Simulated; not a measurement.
With plane-wave PAW HSE06, CsPbCl$_{3}$ in the cubic perovskite structure (Pm-3m) relaxes to a = 5.706 Å. Cs has 12 nearest neighbours from 4.03 Å (cuboctahedral); Pb has 6 nearest neighbours from 2.85 Å (octahedral).

The Kohn–Sham gap is 2.86 eV (direct). The valence maximum lies at R and the conduction minimum at R. Gap from HSE06 with spin–orbit coupling: 1.54 eV (at the special points and the edges found without it).

The bulk modulus is 232 kbar. Bader charges are Cs +0.91, Pb +1.36, Cl -0.76 e.

Measured, for comparison: a (Å) 5.605 [high temperature; as given in Roberto L. Moreira, Anderson Dias, Journal of Physics and Chemistry of Solids (2007), arXiv:cond-mat/0703451] against 5.706. The calculation is for a static lattice.

This is a known high-temperature phase of the composition, computed here at zero pressure and temperature. The cell was relaxed with HSE06 under the symmetry of its start; its stability against distortions is not shown here. The hybrid was solved on a coarse mesh, the path and, where they were found, the r²SCAN edge points; its band edges are the extreme levels among these. Spin–orbit coupling is left out wherever it is not named.

Potentials: the later of the program's two PAW sets.
